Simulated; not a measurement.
**AlP₂H (singlet): correlated methods under varied settings**

Aim: run AlP₂H (singlet) at one geometry under a spread of methods and options, and see what each costs and gives.

The runs use an electronic-structure code, Gaussian basis; the settings change from run to run.

30 further runs of the same task are left out: 4 for a known fault of the program, 9 that didn't finish, 17 set aside as unsound or not needed.

### Step 1. The geometry

The geometry is a PBE0/def2-TZVP stationary point (not a proven minimum) of the parent state, kept for this charge and spin.

4 atoms, charge 0, spin multiplicity 1.

Atoms are counted from 1 here; the program's logs count them from 0.

Bond lengths: Al1–P2 2.381 Å, P2–P3 2.081 Å, P2–H4 1.418 Å. Angles: Al1–P2–P3 143.2°, Al1–P2–H4 108.7°, P3–P2–H4 108.1°.

### Step 2. CISD/6-31G*

File in.yaml:

```yaml
crystal:
  periodic: [false, false, false]
  atoms:
    - {symbol: Al, position_ang: [0.000000, -0.262630, 2.268004]}
    - {symbol: P, position_ang: [0.000000, 0.435657, -0.007922]}
    - {symbol: P, position_ang: [0.000000, -0.267170, -1.966206]}
    - {symbol: H, position_ang: [0.000000, 1.852797, -0.047687]}
basis:
  gaussian: {orbitals: "6-31G*"}
correlation: {active_space: {ras: {orbitals: [7, 0, 37], electrons: 14, max_holes: 2, max_particles: 2}, fixed_orbitals: true}}
scf: {lower_state_search: light}
output: {forces: true}
```

On the command line:

```
$ dft run in.yaml --threads 1 --pin off --events-out ev --progress --plain --max-ram 2393MiB
```

Standard output:

```text
Functional definition: HF
  name "HF"
  cite "Fock, Z. Phys. 61, 126 (1930) doi:10.1007/BF01340294"
  parent pbe
  exchange = exact_x
  correlation = 0
529 factors; integrals over basis functions are off by at most 9.7e-4 eV
mean field evaluation 1: about -25137.9328 eV, gradient 1.4e1 eV
mean field evaluation 2: about -25137.9690 eV, gradient 1.4e1 eV
mean field evaluation 4: about -25139.3391 eV, gradient 2.4e0 eV
mean field evaluation 8: about -25139.4138 eV, gradient 1.9e-1 eV
mean field evaluation 16: about -25129.5106 eV, gradient 2.2e1 eV
mean field evaluation 32: about -25128.5876 eV, gradient 2.4e-2 eV
mean field evaluation 64: about -25139.4006 eV, gradient 5.5e-1 eV
mean field evaluation 96: about -25121.9952 eV, gradient 1.1e1 eV
mean field evaluation 128: about -25137.5970 eV, gradient 2.5e-5 eV
mean field -25139.41444254 eV, -923.8564406564 hartree, gradient 7.0e-6 eV, S^2 0.000000; 10 other end points of the search recorded, 0 dependent functions left out
reference -25139.41444254 eV, -923.8564406564 hartree; 22, 22 occupied and 37, 37 virtual orbitals, 529 factors
state -25146.15139874 eV, -924.1040192302 hartree
the calculation of the forces begins
Total energy: -25146.15139874 eV, -924.1040192302 hartree
Atom 0 at     0.000000    -0.262630     2.268004 Å, force    -0.000000    -0.243699     0.259980 eV/Å
Atom 1 at     0.000000     0.435657    -0.007922 Å, force    -0.000000     0.135430    -2.082494 eV/Å
Atom 2 at     0.000000    -0.267170    -1.966206 Å, force     0.000000     0.027001     1.420760 eV/Å
Atom 3 at     0.000000     1.852797    -0.047687 Å, force     0.000000     0.081268     0.401753 eV/Å
Dipole moment:     0.000000     0.075509     0.774848 e Å
```

Run time: 4.6 s. Hardware: 1 thread of Arm Neoverse V2, shared host.

From the report: 51,520 determinants.

### Step 3. BCCD on RHF/6-31++G**

File in.yaml:

```yaml
crystal:
  periodic: [false, false, false]
  atoms:
    - {symbol: Al, position_ang: [0.000000, -0.262630, 2.268004]}
    - {symbol: P, position_ang: [0.000000, 0.435657, -0.007922]}
    - {symbol: P, position_ang: [0.000000, -0.267170, -1.966206]}
    - {symbol: H, position_ang: [0.000000, 1.852797, -0.047687]}
basis:
  gaussian: {orbitals: "6-31++G**", fitting: {mean_field: def2-universal-jkfit}}
magnetization: {spin_polarized: false}
hamiltonian: {pseudopotentials: {relativity: scalar}}
correlation: {method: bccd, electrons: valence}
output: {forces: true}
```

The command is unchanged.

Standard output, cut to the lines that bear on the results:

```text
Functional definition: HF
  name "HF"
  cite "Fock, Z. Phys. 61, 126 (1930) doi:10.1007/BF01340294"
  parent pbe
[...]
402 factors; integrals over basis functions are off by at most 3.4e-1 eV
[...]
mean field -25190.14068388 eV, -925.7205956419 hartree, gradient 2.3e-6 eV, S^2 0.000000; 7 other end points of the search recorded, 0 dependent functions left out; unrestricted orbitals would lower it
determinant -25190.14068388 eV, -925.7205956419 hartree, with singles and doubles -25198.14400321 eV, -926.0147122025 hartree
determinant -25188.33393421 eV, -925.6541988164 hartree, with singles and doubles -25196.29402623 eV, -925.9467268023 hartree
15 core orbitals not correlated: weight in the atoms' cores, before any rotation towards them, 1.000 or more for the frozen orbitals, at most 0.000 for the correlated occupied ones
reference -25190.14068388 eV, -925.7205956419 hartree; 7, 7 occupied and 53, 53 virtual orbitals, 402 factors
second order -6.82756101 eV of doubles, -0.00000000 eV of singles
cycle   1  -7.96065834 eV  change   -1.1e-1 eV  update   3.4e-2
[...]
cycle  16  -7.97636030 eV  change   -1.5e-7 eV  update   5.7e-7
[...]
Total energy: -25198.11704418 eV, -926.0137214763 hartree
Relativity: scalar
Atom 0 at     0.000000    -0.262630     2.268004 Å, force    -0.000000    -0.260117     0.308930 eV/Å
Atom 1 at     0.000000     0.435657    -0.007922 Å, force     0.000000     0.258130    -2.024416 eV/Å
Atom 2 at     0.000000    -0.267170    -1.966206 Å, force    -0.000000     0.000291     1.324553 eV/Å
Atom 3 at     0.000000     1.852797    -0.047687 Å, force     0.000000     0.001696     0.390934 eV/Å
Dipole moment:     0.000000     0.080592     0.849574 e Å
```

Wall time 8 s (1 thread of Arm Neoverse V2, shared host).

From the report: correlation -7.9764 eV; largest double amplitude 0.06.

### Step 4. BCCD(T) on UHF/STO-3G

File in.yaml:

```yaml
crystal:
  periodic: [false, false, false]
  atoms:
    - {symbol: Al, position_ang: [0.000000, -0.262630, 2.268004]}
    - {symbol: P, position_ang: [0.000000, 0.435657, -0.007922]}
    - {symbol: P, position_ang: [0.000000, -0.267170, -1.966206]}
    - {symbol: H, position_ang: [0.000000, 1.852797, -0.047687]}
basis:
  gaussian: {orbitals: STO-3G}
magnetization: {spin_polarized: true, initial_magnetization: 0}
correlation: {method: bccd_t, electrons: valence}
scf: {omitted_lower_state_checks: [cluster_reference]}
output: {forces: true}
```

Same command.

Standard output, cut to the lines that bear on the results:

```text
Functional definition: HF
  name "HF"
  cite "Fock, Z. Phys. 61, 126 (1930) doi:10.1007/BF01340294"
  parent pbe
[...]
297 factors; integrals over basis functions are off by at most 4.3e-5 eV
[...]
mean field -24852.03760519 eV, -913.2955366746 hartree, gradient 3.4e-6 eV, S^2 0.898024; 17 other end points of the search recorded, 0 dependent functions left out
15 core orbitals not correlated: weight in the atoms' cores, before any rotation towards them, 1.000 or more for the frozen orbitals, at most 0.000 for the correlated occupied ones
reference -24852.03760519 eV, -913.2955366746 hartree; 7, 7 occupied and 6, 6 virtual orbitals, 297 factors
second order -1.88471200 eV of doubles, -0.00000000 eV of singles
cycle   1  -2.35837250 eV  change   -4.7e-1 eV  update   1.0e-1
[...]
cycle  30  -2.95932430 eV  change    2.6e-7 eV  update   9.2e-8
perturbative correction -0.16133060 eV, -0.0059287903 hartree
WARN: the results are in doubt because among natural orbitals full CI differs from the method by +0.547 eV
[...]
Total energy: -24855.15826009 eV, -913.4102186271 hartree
Atom 0 at     0.000000    -0.262630     2.268004 Å, force     0.000000     0.490224    -1.813584 eV/Å
Atom 1 at     0.000000     0.435657    -0.007922 Å, force     0.000000     0.151618     3.062758 eV/Å
Atom 2 at     0.000000    -0.267170    -1.966206 Å, force     0.000000    -0.235723    -0.989323 eV/Å
Atom 3 at     0.000000     1.852797    -0.047687 Å, force    -0.000000    -0.406119    -0.259852 eV/Å
Dipole moment:    -0.000000    -0.161994     0.808131 e Å
In doubt: among natural orbitals full CI differs from the method by +0.547 eV
Checks for a lower state left out: cluster_reference
```

Run time: 2.4 s. Hardware: 1 thread of Arm Neoverse V2, shared host.

From the report: ⟨S²⟩ of the determinant 0.898 (pure singlet: 0.00); correlation -3.1207 eV; largest double amplitude 0.24. The determinant is far from a pure spin state, so its energy mixes those of several spin states (harmless only where they are near-degenerate, as at dissociation). The program marks this result as in doubt; its last lines say why.

### Step 5. MP2 on UHF/cc-pVDZ

in.yaml, as its differences from that of step 4:

```diff
@@ -8,6 +8,7 @@
 basis:
-  gaussian: {orbitals: STO-3G}
+  gaussian: {orbitals: cc-pVDZ}
 magnetization: {spin_polarized: true, initial_magnetization: 0}
-correlation: {method: bccd_t, electrons: valence}
-scf: {omitted_lower_state_checks: [cluster_reference]}
+hamiltonian: {pseudopotentials: {relativity: scalar}}
+correlation: {method: mp2, electrons: valence}
+scf: {lower_state_search: light}
 output: {forces: true}
```

Launched as before.

Standard output, cut to the lines that bear on the results:

```text
Functional definition: HF
  name "HF"
  cite "Fock, Z. Phys. 61, 126 (1930) doi:10.1007/BF01340294"
  parent pbe
[...]
611 factors; integrals over basis functions are off by at most 1.2e-3 eV
[...]
mean field -25191.76981839 eV, -925.7804652310 hartree, gradient 3.7e-6 eV, S^2 0.956181; 18 other end points of the search recorded, 0 dependent functions left out
15 core orbitals not correlated: weight in the atoms' cores, before any rotation towards them, 1.000 or more for the frozen orbitals, at most 0.000 for the correlated occupied ones
reference -25191.76981839 eV, -925.7804652310 hartree; 7, 7 occupied and 37, 37 virtual orbitals, 611 factors
second order -6.63208955 eV of doubles, -0.00000000 eV of singles
[...]
Total energy: -25198.40190794 eV, -926.0241900264 hartree
Relativity: scalar
Atom 0 at     0.000000    -0.262630     2.268004 Å, force    -0.000000    -0.174900     0.329022 eV/Å
Atom 1 at     0.000000     0.435657    -0.007922 Å, force     0.000001     0.132531    -0.748675 eV/Å
Atom 2 at     0.000000    -0.267170    -1.966206 Å, force    -0.000000    -0.163978     0.212317 eV/Å
Atom 3 at     0.000000     1.852797    -0.047687 Å, force    -0.000000     0.206347     0.207336 eV/Å
Dipole moment:     0.000000     0.067744     0.534041 e Å
```

Run time: 11 s. Hardware: 1 thread of Arm Neoverse V2, shared host.

From the report: ⟨S²⟩ of the determinant 0.956 (pure singlet: 0.00). The determinant is far from a pure spin state, so its energy mixes those of several spin states (harmless only where they are near-degenerate, as at dissociation).

### Step 6. HF/cc-pVDZ

in.yaml, as its differences from that of step 5:

```diff
@@ -10,5 +10,3 @@
 magnetization: {spin_polarized: true, initial_magnetization: 0}
-hamiltonian: {pseudopotentials: {relativity: scalar}}
-correlation: {method: mp2, electrons: valence}
-scf: {lower_state_search: light}
-output: {forces: true}
+hamiltonian: {xc: hf, pseudopotentials: {relativity: scalar}}
+output: {forces: true, orbitals: {seedname: orbitals}}
```

Launched as before.

Standard output, cut to the lines that bear on the results:

```text
Functional definition: HF
  name "HF"
  cite "Fock, Z. Phys. 61, 126 (1930) doi:10.1007/BF01340294"
  parent pbe
[...]
611 factors; integrals over basis functions are off by at most 1.2e-3 eV
[...]
mean field -25191.76981839 eV, -925.7804652310 hartree, gradient 1.5e-7 eV, S^2 0.956181; 9 other end points of the search recorded, 0 dependent functions left out
[...]
reference -25191.76981839 eV, -925.7804652310 hartree; 22, 22 occupied and 37, 37 virtual orbitals, 611 factors
Total energy: -25191.76981839 eV, -925.7804652310 hartree
Relativity: scalar
Atom 0 at     0.000000    -0.262630     2.268004 Å, force    -0.000000    -0.177550     0.198066 eV/Å
Atom 1 at     0.000000     0.435657    -0.007922 Å, force     0.000000     0.591983     0.068952 eV/Å
Atom 2 at     0.000000    -0.267170    -1.966206 Å, force    -0.000000    -0.347677    -0.375536 eV/Å
Atom 3 at     0.000000     1.852797    -0.047687 Å, force    -0.000000    -0.066755     0.108518 eV/Å
Dipole moment:     0.000000     0.028275     0.435510 e Å
```

Run time: 8 s. Hardware: 1 thread of Arm Neoverse V2, shared host.

From the report: ⟨S²⟩ of the determinant 0.956 (pure singlet: 0.00). The determinant is far from a pure spin state, so its energy mixes those of several spin states (harmless only where they are near-degenerate, as at dissociation).

### Step 7. CCSD on RHF/cc-pVDZ

in.yaml, as its differences from that of step 6:

```diff
@@ -9,4 +9,4 @@
   gaussian: {orbitals: cc-pVDZ}
-magnetization: {spin_polarized: true, initial_magnetization: 0}
-hamiltonian: {xc: hf, pseudopotentials: {relativity: scalar}}
-output: {forces: true, orbitals: {seedname: orbitals}}
+magnetization: {spin_polarized: false}
+correlation: {method: ccsd, electrons: valence, diis_vectors: 2}
+scf: {omitted_lower_state_checks: [cluster_reference]}
```

The command is unchanged.

Standard output, cut to the lines that bear on the results:

```text
Functional definition: HF
  name "HF"
  cite "Fock, Z. Phys. 61, 126 (1930) doi:10.1007/BF01340294"
  parent pbe
[...]
611 factors; integrals over basis functions are off by at most 1.2e-3 eV
[...]
mean field -25140.83253838 eV, -923.9085547171 hartree, gradient 1.4e-6 eV, S^2 0.000000; 9 other end points of the search recorded, 0 dependent functions left out; unrestricted orbitals would lower it
15 core orbitals not correlated: weight in the atoms' cores, before any rotation towards them, 1.000 or more for the frozen orbitals, at most 0.000 for the correlated occupied ones
reference -25140.83253838 eV, -923.9085547171 hartree; 7, 7 occupied and 37, 37 virtual orbitals, 611 factors
second order -7.20072856 eV of doubles, -0.00000000 eV of singles
cycle   1  -7.90757199 eV  change   -7.1e-1 eV  update   1.1e-1
[...]
cycle  19  -8.39776421 eV  change    3.1e-6 eV  update   1.4e-5
Total energy: -25149.23030259 eV, -924.2171668596 hartree
Checks for a lower state left out: cluster_reference
```

It took 3.7 s on 1 thread of Arm Neoverse V2, shared host.

From the report: correlation -8.3978 eV; T1 0.028; largest double amplitude 0.07.

### Step 8. CCSD on UHF/STO-3G

in.yaml, as its differences from that of step 7:

```diff
@@ -8,5 +8,4 @@
 basis:
-  gaussian: {orbitals: cc-pVDZ}
-magnetization: {spin_polarized: false}
-correlation: {method: ccsd, electrons: valence, diis_vectors: 2}
-scf: {omitted_lower_state_checks: [cluster_reference]}
+  gaussian: {orbitals: STO-3G}
+magnetization: {spin_polarized: true, initial_magnetization: 0}
+correlation: {method: ccsd, electrons: all}
```

Launched as before.

Standard output, cut to the lines that bear on the results:

```text
Functional definition: HF
  name "HF"
  cite "Fock, Z. Phys. 61, 126 (1930) doi:10.1007/BF01340294"
  parent pbe
[...]
297 factors; integrals over basis functions are off by at most 4.3e-5 eV
[...]
mean field -24852.03760519 eV, -913.2955366746 hartree, gradient 3.4e-6 eV, S^2 0.898024; 20 other end points of the search recorded, 0 dependent functions left out
determinant -24852.03760519 eV, -913.2955366746 hartree, with singles and doubles -24855.12022541 eV, -913.4088208784 hartree
determinant -24851.93311050 eV, -913.2916965657 hartree, with singles and doubles -24854.94908648 eV, -913.4025316386 hartree
determinant -24849.55084599 eV, -913.2041499596 hartree, with singles and doubles -24851.92353574 eV, -913.2913446995 hartree
determinant -24849.39061619 eV, -913.1982616232 hartree, with singles and doubles -24851.55074405 eV, -913.2776448577 hartree
determinant -24849.20343413 eV, -913.1913828091 hartree, with singles and doubles -24852.40706961 eV, -913.3091142418 hartree
determinant -24849.05138879 eV, -913.1857952460 hartree, with singles and doubles -24851.31353555 eV, -913.2689276062 hartree
determinant -24852.03760519 eV, -913.2955366746 hartree, with singles and doubles -24855.24496967 eV, -913.4134051452 hartree
determinant -24851.93311050 eV, -913.2916965657 hartree, with singles and doubles -24855.23496052 eV, -913.4130373159 hartree
determinant -24851.41280012 eV, -913.2725755118 hartree, with singles and doubles -24854.90722583 eV, -913.4009932881 hartree
determinant -24849.54223307 eV, -913.2038334406 hartree, with singles and doubles -24852.55737834 eV, -913.3146379854 hartree
reference -24852.03760519 eV, -913.2955366746 hartree; 22, 22 occupied and 6, 6 virtual orbitals, 297 factors
second order -2.13418109 eV of doubles, -0.00000000 eV of singles
cycle   1  -3.20736442 eV  change    6.1e-8 eV  update   2.8e-6
WARN: the results are in doubt because among natural orbitals full CI differs from the method by +0.463 eV
Total energy: -24855.24496961 eV, -913.4134051430 hartree
In doubt: among natural orbitals full CI differs from the method by +0.463 eV
```

Wall time 8.5 s (1 thread of Arm Neoverse V2, shared host).

From the report: ⟨S²⟩ of the determinant 0.898 (pure singlet: 0.00); correlation -3.2074 eV; T1 0.021; largest double amplitude 0.22. The determinant is far from a pure spin state, so its energy mixes those of several spin states (harmless only where they are near-degenerate, as at dissociation). Mind the lines of doubt at the end of the log.

### Step 9. CISD/STO-3G

in.yaml, as its differences from that of step 8:

```diff
@@ -8,4 +8,4 @@
 basis:
-  gaussian: {orbitals: STO-3G}
-magnetization: {spin_polarized: true, initial_magnetization: 0}
-correlation: {method: ccsd, electrons: all}
+  gaussian: {orbitals: STO-3G, point_charges: [{charge: 0.50, position_ang: [3.557, -0.360, 0.468]}]}
+correlation: {active_space: {ras: {orbitals: [7, 0, 6], electrons: 14, max_holes: 2, max_particles: 2}, fixed_orbitals: true}}
+output: {forces: true}
```

Launched as before.

Standard output, cut to the lines that bear on the results:

```text
Functional definition: HF
  name "HF"
  cite "Fock, Z. Phys. 61, 126 (1930) doi:10.1007/BF01340294"
  parent pbe
[...]
297 factors; integrals over basis functions are off by at most 4.3e-5 eV
[...]
mean field -24851.36495406 eV, -913.2708172014 hartree, gradient 8.5e-6 eV, S^2 0.000000; 6 other end points of the search recorded, 0 dependent functions left out
reference -24851.36495406 eV, -913.2708172014 hartree; 22, 22 occupied and 6, 6 virtual orbitals, 297 factors
state -24854.34298898 eV, -913.3802579662 hartree
[...]
Total energy: -24854.34298898 eV, -913.3802579662 hartree
Atom 0 at     0.000000    -0.262630     2.268004 Å, force    -0.198083     0.265382    -0.888017 eV/Å
Atom 1 at     0.000000     0.435657    -0.007922 Å, force     0.224933    -0.702578    -1.501529 eV/Å
Atom 2 at     0.000000    -0.267170    -1.966206 Å, force    -0.004011     0.573400     2.254333 eV/Å
Atom 3 at     0.000000     1.852797    -0.047687 Å, force    -0.039106    -0.156665     0.257134 eV/Å
Dipole moment:    -0.074558    -0.120713     1.183603 e Å
```

It took 0.57 s on 1 thread of Arm Neoverse V2, shared host.

From the report: 2,479 determinants.

### Step 10. CCSD(T) on RHF/cc-pVDZ

File in.yaml:

```yaml
crystal:
  periodic: [false, false, false]
  atoms:
    - {symbol: Al, position_ang: [0.000000, -0.262630, 2.268004]}
    - {symbol: P, position_ang: [0.000000, 0.435657, -0.007922]}
    - {symbol: P, position_ang: [0.000000, -0.267170, -1.966206]}
    - {symbol: H, position_ang: [0.000000, 1.852797, -0.047687]}
basis:
  gaussian: {orbitals: cc-pVDZ}
magnetization: {spin_polarized: false}
correlation: {method: ccsd_t, electrons: all, diis_vectors: 12}
output: {forces: true}
```

Launched as before.

Standard output, cut to the lines that bear on the results:

```text
Functional definition: HF
  name "HF"
  cite "Fock, Z. Phys. 61, 126 (1930) doi:10.1007/BF01340294"
  parent pbe
[...]
611 factors; integrals over basis functions are off by at most 1.2e-3 eV
[...]
mean field -25140.83253838 eV, -923.9085547171 hartree, gradient 1.4e-6 eV, S^2 0.000000; 9 other end points of the search recorded, 0 dependent functions left out; unrestricted orbitals would lower it
determinant -25140.83253838 eV, -923.9085547171 hartree, with singles and doubles -25149.70079813 eV, -924.2344572518 hartree
determinant -25139.05301787 eV, -923.8431585445 hartree, with singles and doubles -25147.95637032 eV, -924.1703507123 hartree
determinant -25129.99713561 eV, -923.5103610099 hartree, with singles and doubles -25138.56114931 eV, -923.8250827083 hartree
reference -25140.83253838 eV, -923.9085547171 hartree; 22, 22 occupied and 37, 37 virtual orbitals, 611 factors
second order -7.72077610 eV of doubles, -0.00000000 eV of singles
cycle   1  -8.86802147 eV  change    2.4e-4 eV  update   3.0e-3
[...]
cycle  12  -8.86969784 eV  change    1.4e-7 eV  update   7.1e-7
perturbative correction -0.40673670 eV, -0.0149472978 hartree
[...]
Total energy: -25150.10897291 eV, -924.2494573984 hartree
Atom 0 at     0.000000    -0.262630     2.268004 Å, force     0.000000    -0.300774     0.532613 eV/Å
Atom 1 at     0.000000     0.435657    -0.007922 Å, force     0.000000    -0.011530    -1.838046 eV/Å
Atom 2 at     0.000000    -0.267170    -1.966206 Å, force    -0.000000    -0.182318     0.860976 eV/Å
Atom 3 at     0.000000     1.852797    -0.047687 Å, force     0.000000     0.494622     0.444458 eV/Å
Dipole moment:    -0.000000     0.089559     0.726474 e Å
```

Wall time 35 s (1 thread of Arm Neoverse V2, shared host); peak memory 0.31 GiB.

From the report: correlation -9.2764 eV; T1 0.016; largest double amplitude 0.07.

### Step 11. All runs side by side

 † marks a result that the program doubts.

```csv
level,correlated,functions,energy (eV),time
CISD/6-31G*,valence,59,-25146.1514,4.6 s
BCCD on RHF/6-31++G** (relativity set),valence,75,-25198.1170,8 s
BCCD(T) on UHF/STO-3G †,valence,28,-24855.1583,2.4 s
MP2 on UHF/cc-pVDZ (relativity set),valence,59,-25198.4019,11 s
HF/cc-pVDZ (relativity set),,59,-25191.7698,8 s
CCSD on RHF/cc-pVDZ,valence,59,-25149.2303,3.7 s
CCSD on UHF/STO-3G †,all,28,-24855.2450,8.5 s
CISD/STO-3G (beside a point charge),outside noble gas,28,-24854.3430,0.57 s
CCSD(T) on RHF/cc-pVDZ,all,59,-25150.1090,35 s
```

### Step 12. What came out

| quantity | value |
| --- | --- |
| runs | 9 |
| quickest | CISD/STO-3G (beside a point charge), 0.57 s |
| slowest | CCSD(T) on RHF/cc-pVDZ, 35 s |

In words: Total energies in different bases, with other cores or another treatment of relativity can't be set against each other. CCSD(T) on RHF/cc-pVDZ took 61 times as long as CISD/STO-3G (beside a point charge); the jobs differ in more than the method.
